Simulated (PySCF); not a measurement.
# OF radical: fields and orbitals

Aim: take OF radical and analyse its density (charges, bond critical points, surface potential), see where an electron leaves and enters and measure its response to a uniform field.

Computed with PySCF 2.14.0. Level: levels as typed in each script, gas phase, geometry from GFN2-xTB.

### 1 Starting geometry

SMILES `F[O]`, 2 atoms, charge 0, spin multiplicity 2.

Bond lengths: F1–O2 1.298 Å.

Coordinates:

```
F     0.6109    0.0000    0.0000
O    -0.6873    0.0000    0.0000
```

### 2 Density, bond paths and surface potential (B3LYP/aug-cc-pvdz)

File input.py:

```python
import numpy as np
from pyscf import gto, scf, dft
from pyscf.scf import atom_ks, atom_hf
from scipy.linalg import block_diag

def solve(mol, dm0=None, hcore=None):
    mf = (dft.UKS if mol.spin else dft.RKS)(mol, xc='b3lyp')
    mf.grids.level = 3
    mf = mf.density_fit(auxbasis='def2-universal-jkfit')
    mf.conv_tol, mf.max_cycle = 1e-8, 80
    if hcore is not None:
        mf.get_hcore = lambda *args: hcore
    mf.kernel(dm0)
    if not mf.converged:
        mf = mf.newton().run(mf.mo_coeff, mf.mo_occ, max_cycle=30)
    assert mf.converged, 'SCF not converged'
    return mf

mol = gto.M(atom='''
F      0.61094     0.00000     0.00000
O     -0.68730     0.00000     0.00000
''', basis='aug-cc-pvdz', charge=0, spin=1, verbose=4)
mf = solve(mol)
mf.analyze()
# spherically averaged free atoms, for the promolecule
atm = atom_ks.get_atm_nrks(mol, xc='b3lyp')
pro = block_diag(*[(atm[a[0]][2] * atm[a[0]][3]) @ atm[a[0]][2].T for a in mol._atom])
np.savez('result.npz', e=mf.e_tot, c=mf.mo_coeff, occ=mf.mo_occ, eps=mf.mo_energy, pro=pro, dip=mf.dip_moment(verbose=0), s2=mf.spin_square()[0])
```

The run is started by

```sh
$ OMP_NUM_THREADS=1 python input.py
```

### 4 Removing and adding an electron (PBE/def2-tzvp)

File input.py:

```python
import numpy as np
from pyscf import gto, scf, dft
from pyscf.scf import atom_ks, atom_hf
from scipy.linalg import block_diag

def solve(mol, dm0=None, hcore=None):
    mf = (dft.UKS if mol.spin else dft.RKS)(mol, xc='pbe')
    mf.grids.level = 3
    mf = mf.density_fit(auxbasis='def2-universal-jkfit')
    mf.conv_tol, mf.max_cycle = 1e-8, 80
    if hcore is not None:
        mf.get_hcore = lambda *args: hcore
    mf.kernel(dm0)
    if not mf.converged:
        mf = mf.newton().run(mf.mo_coeff, mf.mo_occ, max_cycle=30)
    assert mf.converged, 'SCF not converged'
    return mf

mol = gto.M(atom='''
F      0.61094     0.00000     0.00000
O     -0.68730     0.00000     0.00000
''', basis='def2-tzvp', charge=0, spin=1, verbose=4)
mf = solve(mol)
out = dict(e0=mf.e_tot, dm0=mf.make_rdm1(), c=mf.mo_coeff, occ=mf.mo_occ, eps=mf.mo_energy)
for name, dq, spin in [('cation', 1, 0), ('anion', -1, 0)]:
    ion = mol.copy().set(charge=mol.charge + dq, spin=spin).build()
    mi = solve(ion)
    if spin and dq > 0 and mol.nao < 130:
        c, _, stable, _ = mi.stability(return_status=True)
        if not stable:
            mi = solve(ion, mi.make_rdm1(c, mi.mo_occ))
    print(name, 'vertical energy change / eV', (mi.e_tot - mf.e_tot) * 27.211386)
    out.update({'e_' + name: mi.e_tot, 'dm_' + name: mi.make_rdm1(), 's2_' + name: mi.spin_square()[0], 'eps_' + name: mi.mo_energy, 'occ_' + name: mi.mo_occ})
# spherically averaged free atoms, for the promolecule
atm = atom_ks.get_atm_nrks(mol, xc='pbe')
pro = block_diag(*[(atm[a[0]][2] * atm[a[0]][3]) @ atm[a[0]][2].T for a in mol._atom])
np.savez('result.npz', pro=pro, **out)
```

### 5 Response to an electric field (B3LYP/def2-svpd)

File input.py:

```python
import numpy as np
from pyscf import gto, scf, dft
from pyscf.scf import atom_ks, atom_hf
from scipy.linalg import block_diag

def solve(mol, dm0=None, hcore=None):
    mf = (dft.UKS if mol.spin else dft.RKS)(mol, xc='b3lyp')
    mf.grids.level = 3
    mf = mf.density_fit(auxbasis='def2-universal-jkfit')
    mf.conv_tol, mf.max_cycle = 1e-8, 80
    if hcore is not None:
        mf.get_hcore = lambda *args: hcore
    mf.kernel(dm0)
    if not mf.converged:
        mf = mf.newton().run(mf.mo_coeff, mf.mo_occ, max_cycle=30)
    assert mf.converged, 'SCF not converged'
    return mf

mol = gto.M(atom='''
F      0.61094     0.00000     0.00000
O     -0.68730     0.00000     0.00000
''', basis='def2-svpd', charge=0, spin=1, verbose=4)
field = np.array([-0.0, -0.01, -0.0])  # atomic units
mol.set_common_orig(mol.atom_charges() @ mol.atom_coords() / mol.atom_charges().sum())
mf = solve(mol)
out = dict(dm0=mf.make_rdm1(), d0=mf.dip_moment(unit='AU'), e0=mf.e_tot)
for name, sign in (('p', 1), ('m', -1)):
    h = mf.get_hcore() + sign * np.einsum('x,xij->ij', field, mol.intor('int1e_r'))
    mi = solve(mol, mf.make_rdm1(), h)
    out.update({'dm' + name: mi.make_rdm1(), 'd' + name: mi.dip_moment(unit='AU'), 'e' + name: mi.e_tot})
# spherically averaged free atoms, for the promolecule
atm = atom_ks.get_atm_nrks(mol, xc='b3lyp')
pro = block_diag(*[(atm[a[0]][2] * atm[a[0]][3]) @ atm[a[0]][2].T for a in mol._atom])
np.savez('result.npz', pro=pro, **out)
```

(Steps that only read results are left out.)

**Question.** What will these runs give? Wanted: dipole moment; HOMO, LUMO; polarisability along the field.

The runs gave:

```
                                        quantity            value
               dipole moment (B3LYP/aug-cc-pvdz)           0.19 D
                  HOMO, LUMO (B3LYP/aug-cc-pvdz)  -8.69, -5.13 eV
polarisability along the field (B3LYP/def2-svpd)        7.2 bohr³
```

In words: At B3LYP/aug-cc-pvdz: The highest Hirshfeld charge is on F1 (+0.01 e), the lowest on O2 (−0.01 e). Against the measured dipole moment of FO, 0.0043 D (Liu, Meijer, Perez-Rios, Phys. Chem. Chem. Phys. 22 (2020) 24191), the calculated 0.19 D is off by +0.18 D. The geometry is from GFN2-xTB, and vibration is left out. The geometry was not optimised at these levels.

**Sources of the measured values.**

From Liu, Meijer, Perez-Rios, Phys. Chem. Chem. Phys. 22 (2020) 24191, for the gas of FO: dipole moment 0.0043 D.

Cost: 3 timed runs behind this (inputs of 2 atoms) took 4.7 to 22 s of wall time each, on one thread of Intel Xeon Platinum 8175M (Skylake/Cascade Lake). The hosts were shared with other jobs.
